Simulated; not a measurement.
**H₂O₂ (triplet): from Hartree-Fock to the top rungs at distance O1–H3 along a hydrogen transfer = 1.040 Å, cc-pVDZ**

How much of the correlation energy of H₂O₂ (triplet) does each wave-function method recover here?

Method: cc-pVDZ, core rule «outside noble gas», up to 2 orbitals frozen; program: unnamed code, Gaussian basis.

To be run: UHF; CCSD(T) on ROHF; CCSD(T) on UHF; BCCD(T) on ROHF; CISD; CCSDT(Q) on ROHF; CCSDT(Q) on UHF; CASSCF and MRCISD+Q, 4 electrons in 4 orbitals; CASSCF and NEVPT2, 4 electrons in 4 orbitals; CASSCF and MRCISD+Q, 14 electrons in 10 orbitals; CASSCF and NEVPT4(SD), 14 electrons in 10 orbitals; CASSCF and NEVPT2, 14 electrons in 10 orbitals.

7 further runs of the same task are left out: 7 that didn't finish.

## Step 1: The geometry

The geometry derives from fragments relaxed apart (PBE0/def2-TZVP) and kept rigid, so it is no stationary point. A hydrogen atom is moved between rigid fragments.

4 atoms, charge 0, spin multiplicity 3.

Atoms are counted from 1 here; the program's logs count them from 0.

Bond lengths: O1–H2 0.960 Å, O1–H3 1.040 Å, H3–O4 1.191 Å. Angles: H2–O1–H3 105.1°, O1–H3–O4 180.0°.

In the tables R marks a restricted open-shell determinant and U an unrestricted one; 'pair' is the active space of 4 electrons in 4 orbitals; 'valence' is the active space of 14 electrons in 10 orbitals; energies count from the table's Hartree-Fock row.

## Step 2: UHF

Contents of in.yaml:

```yaml
crystal:
  periodic: [false, false, false]
  atoms:
    - {symbol: O, position_ang: [-1.072820, -0.027457, 0.000000]}
    - {symbol: H, position_ang: [-1.322130, 0.899119, 0.000000]}
    - {symbol: H, position_ang: [-0.032820, -0.027457, 0.000000]}
    - {symbol: O, position_ang: [1.158180, -0.027457, 0.000000]}
basis:
  gaussian: {orbitals: cc-pVDZ}
magnetization: {spin_polarized: true, initial_magnetization: 2}
hamiltonian: {xc: hf}
output: {orbitals: {seedname: orbitals}}
```

Command:

```console
$ dft run in.yaml --threads 1 --pin off --events-out ev --progress --plain --max-ram 2393MiB
```

Log:

```text
Functional definition: HF
  name "HF"
  cite "Fock, Z. Phys. 61, 126 (1930) doi:10.1007/BF01340294"
  parent pbe
  exchange = exact_x
  correlation = 0
344 factors; integrals over basis functions are off by at most 1.6e-3 eV
mean field evaluation 1: about -4100.3707 eV, gradient 1.9e1 eV
mean field evaluation 2: about -4100.3904 eV, gradient 1.9e1 eV
mean field evaluation 4: about -4102.2799 eV, gradient 3.5e0 eV
mean field evaluation 8: about -4102.4012 eV, gradient 3.4e-1 eV
mean field evaluation 16: about -4102.4226 eV, gradient 1.9e-4 eV
mean field evaluation 32: about -4102.3995 eV, gradient 5.4e-2 eV
mean field evaluation 64: about -4102.2274 eV, gradient 3.7e-1 eV
mean field evaluation 96: about -4100.8436 eV, gradient 1.4e0 eV
mean field evaluation 128: about -4102.1773 eV, gradient 1.1e0 eV
mean field evaluation 160: about -4102.3770 eV, gradient 8.2e-1 eV
mean field evaluation 192: about -4102.4226 eV, gradient 1.4e-3 eV
mean field -4102.42260796 eV, -150.7612501208 hartree, gradient 6.3e-6 eV, S^2 2.027568; 4 other end points of the search recorded, 0 dependent functions left out
reference -4102.42260796 eV, -150.7612501208 hartree; 10, 8 occupied and 28, 30 virtual orbitals, 344 factors
Total energy: -4102.42260796 eV, -150.7612501208 hartree
```

It took 0.54 s on 1 thread of Arm Neoverse V1, shared host.

From the report: ⟨S²⟩ of the determinant 2.028 (pure triplet: 2.00).

## Step 3: CCSD(T) on ROHF

Edit in.yaml of step 2 so:

```diff
@@ -9,4 +9,3 @@
   gaussian: {orbitals: cc-pVDZ}
-magnetization: {spin_polarized: true, initial_magnetization: 2}
-hamiltonian: {xc: hf}
-output: {orbitals: {seedname: orbitals}}
+magnetization: {spin_polarized: false, initial_magnetization: 2}
+correlation: {method: ccsd_t, electrons: outside_noble_gas}
```

The command is unchanged.

Log (excerpt; [...] marks lines left out):

```text
Functional definition: HF
  name "HF"
  cite "Fock, Z. Phys. 61, 126 (1930) doi:10.1007/BF01340294"
  parent pbe
[...]
344 factors; integrals over basis functions are off by at most 1.6e-3 eV
[...]
mean field -4102.11274230 eV, -150.7498627676 hartree, gradient 2.6e-6 eV, S^2 2.000000; 16 other end points of the search recorded, 0 dependent functions left out
[...]
determinant -4102.11274230 eV, -150.7498627676 hartree, with singles and doubles -4111.88730460 eV, -151.1090713066 hartree
determinant -4102.06386602 eV, -150.7480665976 hartree, with singles and doubles -4111.81526687 eV, -151.1064239689 hartree
determinant -4100.67378741 eV, -150.6969821507 hartree, with singles and doubles -4109.79920823 eV, -151.0323351805 hartree
determinant -4100.59763904 eV, -150.6941837498 hartree, with singles and doubles -4109.86925789 eV, -151.0349094579 hartree
determinant -4102.11274230 eV, -150.7498627676 hartree, with singles and doubles -4111.89351255 eV, -151.1092994449 hartree
determinant -4102.06386602 eV, -150.7480665976 hartree, with singles and doubles -4111.81891030 eV, -151.1065578626 hartree
[...]
2 core orbitals not correlated: weight in the atoms' cores, before any rotation towards them, 1.000 or more for the frozen orbitals, at most 0.000 for the correlated occupied ones
reference -4102.11274230 eV, -150.7498627676 hartree; 8, 6 occupied and 28, 30 virtual orbitals, 344 factors
second order -8.88868741 eV of doubles, -0.16205275 eV of singles
cycle   1  -9.78076998 eV  change    2.8e-7 eV  update   2.0e-6
perturbative correction -0.17381563 eV, -0.0063876065 hartree
Total energy: -4112.06732790 eV, -151.1156870412 hartree
```

Wall time 6 s (1 thread of Arm Neoverse V1, shared host).

From the report: correlation -9.9546 eV; T1 0.038; largest double amplitude 0.04.

## Step 4: CCSD(T) on UHF

Edit in.yaml of step 3 so:

```diff
@@ -9,3 +9,3 @@
   gaussian: {orbitals: cc-pVDZ}
-magnetization: {spin_polarized: false, initial_magnetization: 2}
+magnetization: {spin_polarized: true, initial_magnetization: 2}
 correlation: {method: ccsd_t, electrons: outside_noble_gas}
```

Launched as before.

Log (excerpt; [...] marks lines left out):

```text
Functional definition: HF
  name "HF"
  cite "Fock, Z. Phys. 61, 126 (1930) doi:10.1007/BF01340294"
  parent pbe
[...]
344 factors; integrals over basis functions are off by at most 1.6e-3 eV
[...]
mean field -4102.42260796 eV, -150.7612501208 hartree, gradient 3.8e-6 eV, S^2 2.027568; 18 other end points of the search recorded, 0 dependent functions left out
determinant -4102.42260796 eV, -150.7612501208 hartree, with singles and doubles -4111.89824858 eV, -151.1094734907 hartree
determinant -4102.37486253 eV, -150.7594955083 hartree, with singles and doubles -4111.82584066 eV, -151.1068125486 hartree
determinant -4102.20707061 eV, -150.7533292690 hartree, with singles and doubles -4111.50415799 eV, -151.0949909285 hartree
determinant -4100.88678444 eV, -150.7048096474 hartree, with singles and doubles -4109.81769231 eV, -151.0330144578 hartree
determinant -4100.79906522 eV, -150.7015860255 hartree, with singles and doubles -4109.87219146 eV, -151.0350172647 hartree
determinant -4102.42260796 eV, -150.7612501208 hartree, with singles and doubles -4111.90248778 eV, -151.1096292783 hartree
determinant -4102.37486253 eV, -150.7594955083 hartree, with singles and doubles -4111.82838039 eV, -151.1069058819 hartree
determinant -4102.20707061 eV, -150.7533292690 hartree, with singles and doubles -4111.44095372 eV, -151.0926682144 hartree
2 core orbitals not correlated: weight in the atoms' cores, before any rotation towards them, 1.000 or more for the frozen orbitals, at most 0.000 for the correlated occupied ones
reference -4102.42260796 eV, -150.7612501208 hartree; 8, 6 occupied and 28, 30 virtual orbitals, 344 factors
second order -8.76884663 eV of doubles, -0.00000000 eV of singles
cycle   1  -9.47988174 eV  change   -1.9e-6 eV  update   2.4e-6
perturbative correction -0.16657147 eV, -0.0061213887 hartree
Total energy: -4112.06906118 eV, -151.1157507377 hartree
```

Wall time 8 s (1 thread of Arm Neoverse V1, shared host).

From the report: ⟨S²⟩ of the determinant 2.028 (pure triplet: 2.00); correlation -9.6465 eV; T1 0.023; largest double amplitude 0.04.

## Step 5: BCCD(T) on ROHF

Edit in.yaml of step 4 so:

```diff
@@ -9,3 +9,3 @@
   gaussian: {orbitals: cc-pVDZ}
-magnetization: {spin_polarized: true, initial_magnetization: 2}
-correlation: {method: ccsd_t, electrons: outside_noble_gas}
+magnetization: {spin_polarized: false, initial_magnetization: 2}
+correlation: {method: bccd_t, electrons: outside_noble_gas}
```

The command is unchanged.

Log (excerpt; [...] marks lines left out):

```text
Functional definition: HF
  name "HF"
  cite "Fock, Z. Phys. 61, 126 (1930) doi:10.1007/BF01340294"
  parent pbe
[...]
344 factors; integrals over basis functions are off by at most 1.6e-3 eV
[...]
mean field -4102.11274230 eV, -150.7498627676 hartree, gradient 2.6e-6 eV, S^2 2.000000; 16 other end points of the search recorded, 0 dependent functions left out
[...]
determinant -4102.11274230 eV, -150.7498627676 hartree, with singles and doubles -4111.88730460 eV, -151.1090713066 hartree
determinant -4102.06386602 eV, -150.7480665976 hartree, with singles and doubles -4111.81526687 eV, -151.1064239689 hartree
determinant -4100.67378741 eV, -150.6969821507 hartree, with singles and doubles -4109.79920823 eV, -151.0323351805 hartree
determinant -4100.59763904 eV, -150.6941837498 hartree, with singles and doubles -4109.86925789 eV, -151.0349094579 hartree
determinant -4102.11274230 eV, -150.7498627676 hartree, with singles and doubles -4111.89351255 eV, -151.1092994449 hartree
determinant -4102.06386602 eV, -150.7480665976 hartree, with singles and doubles -4111.81891030 eV, -151.1065578626 hartree
[...]
2 core orbitals not correlated: weight in the atoms' cores, before any rotation towards them, 1.000 or more for the frozen orbitals, at most 0.000 for the correlated occupied ones
reference -4102.11274230 eV, -150.7498627676 hartree; 8, 6 occupied and 28, 30 virtual orbitals, 344 factors
second order -8.88868741 eV of doubles, -0.16205275 eV of singles
cycle   1  -9.76243604 eV  change    1.8e-2 eV  update   2.0e-2
[...]
cycle  16  -9.76639532 eV  change   -1.7e-6 eV  update   9.2e-6
perturbative correction -0.18718353 eV, -0.0068788680 hartree
Total energy: -4112.06632116 eV, -151.1156500438 hartree
```

It took 7 s on 1 thread of Arm Neoverse V1, shared host.

From the report: correlation -9.9536 eV; largest double amplitude 0.04.

## Step 6: CISD

Edit in.yaml of step 5 so:

```diff
@@ -10,2 +10,2 @@
 magnetization: {spin_polarized: false, initial_magnetization: 2}
-correlation: {method: bccd_t, electrons: outside_noble_gas}
+correlation: {active_space: {ras: {orbitals: [6, 2, 28], electrons: 14, max_holes: 2, max_particles: 2}, fixed_orbitals: true}}
```

The command is unchanged.

Log (excerpt; [...] marks lines left out):

```text
Functional definition: HF
  name "HF"
  cite "Fock, Z. Phys. 61, 126 (1930) doi:10.1007/BF01340294"
  parent pbe
[...]
344 factors; integrals over basis functions are off by at most 1.6e-3 eV
[...]
mean field -4102.11274230 eV, -150.7498627676 hartree, gradient 2.6e-6 eV, S^2 2.000000; 16 other end points of the search recorded, 0 dependent functions left out
reference -4102.11274230 eV, -150.7498627676 hartree; 10, 8 occupied and 28, 30 virtual orbitals, 344 factors
state -4111.17467320 eV, -151.0828825860 hartree
Total energy: -4111.17467320 eV, -151.0828825860 hartree
```

Wall time 5.5 s (1 thread of Arm Neoverse V1, shared host).

From the report: 124,232 determinants.

## Step 7: CCSDT(Q) on ROHF

Edit in.yaml of step 6 so:

```diff
@@ -10,2 +10,2 @@
 magnetization: {spin_polarized: false, initial_magnetization: 2}
-correlation: {active_space: {ras: {orbitals: [6, 2, 28], electrons: 14, max_holes: 2, max_particles: 2}, fixed_orbitals: true}}
+correlation: {method: ccsdt_q, electrons: outside_noble_gas}
```

Launched as before.

Log (excerpt; [...] marks lines left out):

```text
Functional definition: HF
  name "HF"
  cite "Fock, Z. Phys. 61, 126 (1930) doi:10.1007/BF01340294"
  parent pbe
[...]
614 factors; integrals over basis functions are off by at most 2.0e-7 eV
[...]
mean field -4102.11278117 eV, -150.7498641961 hartree, gradient 2.6e-6 eV, S^2 2.000000; 16 other end points of the search recorded, 0 dependent functions left out
[...]
determinant -4102.11278117 eV, -150.7498641961 hartree, with singles and doubles -4111.88734966 eV, -151.1090729628 hartree
determinant -4102.06390478 eV, -150.7480680220 hartree, with singles and doubles -4111.81531115 eV, -151.1064255962 hartree
determinant -4100.67382114 eV, -150.6969833903 hartree, with singles and doubles -4109.79925457 eV, -151.0323368835 hartree
determinant -4100.59767277 eV, -150.6941849893 hartree, with singles and doubles -4109.86929968 eV, -151.0349109936 hartree
determinant -4102.11278117 eV, -150.7498641961 hartree, with singles and doubles -4111.89355724 eV, -151.1093010869 hartree
determinant -4102.06390478 eV, -150.7480680220 hartree, with singles and doubles -4111.81895461 eV, -151.1065594907 hartree
[...]
2 core orbitals not correlated: weight in the atoms' cores, before any rotation towards them, 1.000 or more for the frozen orbitals, at most 0.000 for the correlated occupied ones
reference -4102.11278117 eV, -150.7498641961 hartree; 8, 6 occupied and 28, 30 virtual orbitals, 614 factors
second order -8.88872286 eV of doubles, -0.16205307 eV of singles
cycle   1  -9.41227553 eV  change   -3.6e-1 eV  update   8.1e-2
[...]
cycle  34  -9.97179761 eV  change   -6.8e-7 eV  update   7.9e-7
perturbative correction -0.02069828 eV, -0.0007606476 hartree
Total energy: -4112.10527706 eV, -151.1170816469 hartree
```

It took 51 s on 1 thread of Arm Neoverse V1, shared host; peak memory 0.62 GiB.

From the report: correlation -9.9925 eV; T1 0.039; largest double amplitude 0.04.

## Step 8: CCSDT(Q) on UHF

Edit in.yaml of step 7 so:

```diff
@@ -9,3 +9,3 @@
   gaussian: {orbitals: cc-pVDZ}
-magnetization: {spin_polarized: false, initial_magnetization: 2}
+magnetization: {spin_polarized: true, initial_magnetization: 2}
 correlation: {method: ccsdt_q, electrons: outside_noble_gas}
```

Launched as before.

Log (excerpt; [...] marks lines left out):

```text
Functional definition: HF
  name "HF"
  cite "Fock, Z. Phys. 61, 126 (1930) doi:10.1007/BF01340294"
  parent pbe
[...]
614 factors; integrals over basis functions are off by at most 2.0e-7 eV
[...]
mean field -4102.42264722 eV, -150.7612515635 hartree, gradient 3.7e-6 eV, S^2 2.027568; 18 other end points of the search recorded, 0 dependent functions left out
determinant -4102.42264722 eV, -150.7612515635 hartree, with singles and doubles -4111.89829330 eV, -151.1094751340 hartree
determinant -4102.37490144 eV, -150.7594969382 hartree, with singles and doubles -4111.82588499 eV, -151.1068141777 hartree
determinant -4102.20710575 eV, -150.7533305606 hartree, with singles and doubles -4111.50419500 eV, -151.0949922885 hartree
determinant -4100.88681761 eV, -150.7048108662 hartree, with singles and doubles -4109.81773908 eV, -151.0330161767 hartree
determinant -4100.79909832 eV, -150.7015872418 hartree, with singles and doubles -4109.87223313 eV, -151.0350187961 hartree
determinant -4102.42264722 eV, -150.7612515635 hartree, with singles and doubles -4111.90253257 eV, -151.1096309242 hartree
determinant -4102.37490144 eV, -150.7594969382 hartree, with singles and doubles -4111.82842475 eV, -151.1069075123 hartree
determinant -4102.20710575 eV, -150.7533305606 hartree, with singles and doubles -4111.44099305 eV, -151.0926696598 hartree
2 core orbitals not correlated: weight in the atoms' cores, before any rotation towards them, 1.000 or more for the frozen orbitals, at most 0.000 for the correlated occupied ones
reference -4102.42264722 eV, -150.7612515635 hartree; 8, 6 occupied and 28, 30 virtual orbitals, 614 factors
second order -8.76887938 eV of doubles, -0.00000000 eV of singles
cycle   1  -9.16815013 eV  change   -4.0e-1 eV  update   6.9e-2
[...]
cycle  34  -9.66336169 eV  change   -6.1e-7 eV  update   4.3e-7
perturbative correction -0.02211312 eV, -0.0008126421 hartree
Total energy: -4112.10812202 eV, -151.1171861974 hartree
```

Run time: 47 s. Hardware: 1 thread of Arm Neoverse V1, shared host; peak memory 0.45 GiB.

From the report: ⟨S²⟩ of the determinant 2.028 (pure triplet: 2.00); correlation -9.6855 eV; T1 0.025; largest double amplitude 0.04.

## Step 9: CASSCF and MRCISD+Q, 4 electrons in 4 orbitals

Edit in.yaml of step 8 so:

```diff
@@ -9,3 +9,3 @@
   gaussian: {orbitals: cc-pVDZ}
-magnetization: {spin_polarized: true, initial_magnetization: 2}
-correlation: {method: ccsdt_q, electrons: outside_noble_gas}
+magnetization: {spin_polarized: false, initial_magnetization: 2}
+correlation: {method: fic_mrcisd_q, electrons: outside_noble_gas, active_space: {window: {electrons: 4, orbitals: 4}}}
```

The command is unchanged.

Log (excerpt; [...] marks lines left out):

```text
Functional definition: HF
  name "HF"
  cite "Fock, Z. Phys. 61, 126 (1930) doi:10.1007/BF01340294"
  parent pbe
[...]
344 factors; integrals over basis functions are off by at most 1.6e-3 eV
[...]
mean field -4102.11274230 eV, -150.7498627676 hartree, gradient 2.6e-6 eV, S^2 2.000000; 16 other end points of the search recorded, 0 dependent functions left out
reference -4102.11274230 eV, -150.7498627676 hartree; 10, 8 occupied and 28, 30 virtual orbitals, 344 factors
state -4102.87364066 eV, -150.7778252667 hartree
contracted CI cycle   1: correlation 0.00000000 eV, 0.0000000000 hartree, residual 3.28e1 eV
contracted CI cycle   2: correlation -8.23305687 eV, -0.3025592593 hartree, residual 4.55e0 eV
contracted CI cycle   3: correlation -8.43017800 eV, -0.3098033273 hartree, residual 9.79e-1 eV
contracted CI cycle   4: correlation -8.44111382 eV, -0.3102052114 hartree, residual 2.51e-1 eV
contracted CI cycle   5: correlation -8.44209688 eV, -0.3102413381 hartree, residual 1.26e-1 eV
contracted CI cycle   6: correlation -8.44234549 eV, -0.3102504743 hartree, residual 5.82e-2 eV
contracted CI cycle   7: correlation -8.44239782 eV, -0.3102523975 hartree, residual 2.16e-2 eV
contracted CI cycle   8: correlation -8.44240413 eV, -0.3102526293 hartree, residual 7.24e-3 eV
contracted CI cycle   9: correlation -8.44240497 eV, -0.3102526603 hartree, residual 3.29e-3 eV
contracted CI cycle  10: correlation -8.44240517 eV, -0.3102526675 hartree, residual 1.66e-3 eV
state -4102.87364066 eV, -150.7778252667 hartree; corrected -4111.96793411 eV, -151.1120343867 hartree
Total energy: -4111.96793411 eV, -151.1120343867 hartree
```

Run time: 2.9 s. Hardware: 1 thread of Arm Neoverse V1, shared host.

From the report: 18 determinants; active occupations 1.97, 1.00, 1.00, 0.03.

## Step 10: CASSCF and NEVPT2, 4 electrons in 4 orbitals

Edit in.yaml of step 9 so:

```diff
@@ -10,2 +10,2 @@
 magnetization: {spin_polarized: false, initial_magnetization: 2}
-correlation: {method: fic_mrcisd_q, electrons: outside_noble_gas, active_space: {window: {electrons: 4, orbitals: 4}}}
+correlation: {method: sc_nevpt2, electrons: outside_noble_gas, active_space: {window: {electrons: 4, orbitals: 4}}}
```

Launched as before.

Log (excerpt; [...] marks lines left out):

```text
Functional definition: HF
  name "HF"
  cite "Fock, Z. Phys. 61, 126 (1930) doi:10.1007/BF01340294"
  parent pbe
[...]
344 factors; integrals over basis functions are off by at most 1.6e-3 eV
[...]
mean field -4102.11274230 eV, -150.7498627676 hartree, gradient 2.6e-6 eV, S^2 2.000000; 16 other end points of the search recorded, 0 dependent functions left out
reference -4102.11274230 eV, -150.7498627676 hartree; 10, 8 occupied and 28, 30 virtual orbitals, 344 factors
state -4102.87364066 eV, -150.7778252667 hartree
state -4102.87364066 eV, -150.7778252667 hartree; corrected -4111.26079955 eV, -151.0860476708 hartree
Total energy: -4111.26079955 eV, -151.0860476708 hartree
```

Run time: 2.4 s. Hardware: 1 thread of Arm Neoverse V1, shared host.

From the report: 18 determinants; active occupations 1.97, 1.00, 1.00, 0.03.

## Step 11: CASSCF and MRCISD+Q, 14 electrons in 10 orbitals

Edit in.yaml of step 10 so:

```diff
@@ -10,2 +10,2 @@
 magnetization: {spin_polarized: false, initial_magnetization: 2}
-correlation: {method: sc_nevpt2, electrons: outside_noble_gas, active_space: {window: {electrons: 4, orbitals: 4}}}
+correlation: {method: fic_mrcisd_q, electrons: outside_noble_gas, active_space: {window: {electrons: 14, orbitals: 10}, shells: [{species: H, l: s, shell: 1}, {species: O, l: s, shell: 2}, {species: O, l: p, shell: 2}]}}
```

Same command.

Log (excerpt; [...] marks lines left out):

```text
Functional definition: HF
  name "HF"
  cite "Fock, Z. Phys. 61, 126 (1930) doi:10.1007/BF01340294"
  parent pbe
[...]
614 factors; integrals over basis functions are off by at most 2.0e-7 eV
[...]
mean field -4102.11278117 eV, -150.7498641961 hartree, gradient 2.6e-6 eV, S^2 2.000000; 16 other end points of the search recorded, 0 dependent functions left out
reference -4102.11278117 eV, -150.7498641961 hartree; 10, 8 occupied and 28, 30 virtual orbitals, 614 factors
state -4103.89579940 eV, -150.8153889074 hartree
contracted CI cycle   1: correlation 0.00000000 eV, 0.0000000000 hartree, residual 3.14e1 eV
contracted CI cycle   2: correlation -7.36671730 eV, -0.2707218673 hartree, residual 5.30e0 eV
contracted CI cycle   3: correlation -7.61525276 eV, -0.2798553772 hartree, residual 1.07e0 eV
contracted CI cycle   4: correlation -7.62615811 eV, -0.2802561412 hartree, residual 2.68e-1 eV
contracted CI cycle   5: correlation -7.62680174 eV, -0.2802797942 hartree, residual 6.13e-2 eV
contracted CI cycle   6: correlation -7.62683535 eV, -0.2802810296 hartree, residual 1.26e-2 eV
contracted CI cycle   7: correlation -7.62683680 eV, -0.2802810829 hartree, residual 2.57e-3 eV
contracted CI cycle   8: correlation -7.62683687 eV, -0.2802810852 hartree, residual 5.61e-4 eV
state -4103.89579940 eV, -150.8153889074 hartree; corrected -4112.03230321 eV, -151.1143999072 hartree
Total energy: -4112.03230321 eV, -151.1143999072 hartree
Checks for a lower state left out: starts, orbital_swaps
```

It took 7 s on 1 thread of Arm Neoverse V1, shared host; peak memory 0.54 GiB.

From the report: 7,168 determinants; active occupations 2.00, 2.00, 2.00, 2.00, 1.98, 1.97, 1.00, 1.00, 0.03, 0.02.

[end of part 1 of 2]
